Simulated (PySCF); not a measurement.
C$_{2}$H$_{7}$N, triplet, at the geometry of the source list (a higher spin typed on purpose: for a closed-shell molecule this is an excited state); PySCF with DF-R2SCAN/6-311G**.

PySCF was given this input:
```python
from pyscf import gto, scf, dft

mol = gto.M(
    atom='''
C     1.049300    0.472900   -0.017100
C    -0.083400   -0.535900   -0.152700
N    -1.365900    0.145600   -0.054700
H     2.010300   -0.017200   -0.147700
H     0.939700    1.249600   -0.768300
H     1.025800    0.938200    0.966100
H     0.044500   -1.330700    0.603700
H    -0.041800   -1.005600   -1.139700
H    -2.128900   -0.517500   -0.138900
H    -1.449800    0.600600    0.849200
''',
    basis='6-311g**',
    charge=0,
    spin=2,
    verbose=4,
)

mf = dft.UKS(mol)
mf.xc = 'r2scan'
mf.grids.level = 4
mf = mf.density_fit(auxbasis='def2-universal-jkfit')
mf.kernel()
```

**Question.** What does PySCF print? Leave out banner, timings and long lists.

**Answer.** 
```
PySCF version 2.14.0

[INPUT] verbose = 4
[INPUT] num. atoms = 10
[INPUT] num. electrons = 26
[INPUT] charge = 0
[INPUT] spin (= nelec alpha-beta = 2S) = 2
[INPUT] symmetry False subgroup None
[INPUT] Mole.unit = angstrom
[INPUT] Symbol           X                Y                Z      unit          X                Y                Z       unit  Magmom
[INPUT]  1 C      1.049300000000   0.472900000000  -0.017100000000 AA    1.982889622506   0.893651484307  -0.032314316730 Bohr   0.0
[INPUT]  2 C     -0.083400000000  -0.535900000000  -0.152700000000 AA   -0.157603158789  -1.012704230154  -0.288561179221 Bohr   0.0
[INPUT]  3 N     -1.365900000000   0.145600000000  -0.054700000000 AA   -2.581176913543   0.275144123737  -0.103368019014 Bohr   0.0
[INPUT]  4 H      2.010300000000  -0.017200000000  -0.147700000000 AA    3.798916428213  -0.032503289343  -0.279112548598 Bohr   0.0
[INPUT]  5 H      0.939700000000   1.249600000000  -0.768300000000 AA    1.775775639254   2.361401765257  -1.451876581503 Bohr   0.0
[INPUT]  6 H      1.025800000000   0.938200000000   0.966100000000 AA    1.938481058579   1.772941050067   1.825664408942 Bohr   0.0
[INPUT]  7 H      0.044500000000  -1.330700000000   0.603700000000 AA    0.084092812543  -2.514658553959   1.140827661400 Bohr   0.0
[INPUT]  8 H     -0.041800000000  -1.005600000000  -1.139700000000 AA   -0.078990552007  -1.900308590863  -2.153720864167 Bohr   0.0
[INPUT]  9 H     -2.128900000000  -0.517500000000  -0.138900000000 AA   -4.023037946587  -0.977933269462  -0.262482958702 Bohr   0.0
[INPUT] 10 H     -1.449800000000   0.600600000000   0.849200000000 AA   -2.739724935394   1.134969510414   1.604755424981 Bohr   0.0

nuclear repulsion = 83.2504627005001
number of shells = 52
number of NR pGTOs = 149
number of NR cGTOs = 96
basis = 6-311g**
ecp = {}

******** <class 'pyscf.df.df_jk.DFUKS'> ********
method = DFUKS
initial guess = minao
damping factor = 0
level_shift factor = 0
DIIS = <class 'pyscf.scf.diis.CDIIS'>
diis_start_cycle = 1
diis_space = 8
diis_damp = 0
SCF conv_tol = 1e-09
SCF conv_tol_grad = None
SCF max_cycles = 50
direct_scf = False
number electrons alpha = 14  beta = 12
XC library pyscf.dft.libxc version 7.1.2
    S. Lehtola, C. Steigemann, M. J. T. Oliveira, and M. A. L. Marques,  SoftwareX 7, 1–5 (2018)
XC functionals = r2scan
    J. W. Furness, A. D. Kaplan, J. Ning, J. P. Perdew, and J. Sun,  J. Phys. Chem. Lett. 11, 8208–8215 (2020)
    J. W. Furness, A. D. Kaplan, J. Ning, J. P. Perdew, and J. Sun,  J. Phys. Chem. Lett. 11, 9248–9248 (2020)
    J. W. Furness, A. D. Kaplan, J. Ning, J. P. Perdew, and J. Sun,  J. Phys. Chem. Lett. 11, 8208–8215 (2020)
    J. W. Furness, A. D. Kaplan, J. Ning, J. P. Perdew, and J. Sun,  J. Phys. Chem. Lett. 11, 9248–9248 (2020)
radial grids:
    Treutler-Ahlrichs [JCP 102, 346 (1995); DOI:10.1063/1.469408] (M4) radial grids

becke partition: Becke, JCP 88, 2547 (1988); DOI:10.1063/1.454033
pruning grids: <function nwchem_prune>
grids dens level: 4
symmetrized grids: False
atomic radii adjust function: <function treutler_atomic_radii_adjust>
small_rho_cutoff = 0
Set gradient conv threshold to 3.16228e-05
tot grids = 195048
init E= -135.095748900158

cycle= 1 E= -134.843957785009  delta_E= 0.252  |g|= 0.277  |ddm|=  3.7

cycle= 2 E= -134.630902954345  delta_E= 0.213  |g|= 0.64  |ddm|= 2.83

cycle= 3 E= -134.886083622751  delta_E= -0.255  |g|= 0.156  |ddm|= 1.73

cycle= 4 E= -134.897778512782  delta_E= -0.0117  |g|= 0.0354  |ddm|= 0.571

cycle= 5 E= -134.898721927974  delta_E= -0.000943  |g|= 0.0225  |ddm|= 0.286

cycle= 6 E= -134.899059880255  delta_E= -0.000338  |g|= 0.00827  |ddm|= 0.197

cycle= 7 E= -134.899116852802  delta_E= -5.7e-05  |g|= 0.00268  |ddm|= 0.0779

cycle= 8 E= -134.899124482732  delta_E= -7.63e-06  |g|= 0.000701  |ddm|= 0.029

cycle= 9 E= -134.899125113187  delta_E= -6.3e-07  |g|= 0.000335  |ddm|= 0.0128

cycle= 10 E= -134.899125222206  delta_E= -1.09e-07  |g|= 0.000122  |ddm|= 0.0038

cycle= 11 E= -134.899125235408  delta_E= -1.32e-08  |g|= 4.7e-05  |ddm|= 0.00133

cycle= 12 E= -134.899125237568  delta_E= -2.16e-09  |g|= 1.03e-05  |ddm|= 0.000602

cycle= 13 E= -134.899125237639  delta_E= -7.12e-11  |g|= 6.5e-06  |ddm|= 8.41e-05

Extra cycle  E= -134.899125237615  delta_E= 2.39e-11  |g|= 9.7e-06  |ddm|= 5.58e-05
converged SCF energy = -134.899125237615  <S^2> = 2.0054989  2S+1 = 3.0036637
```
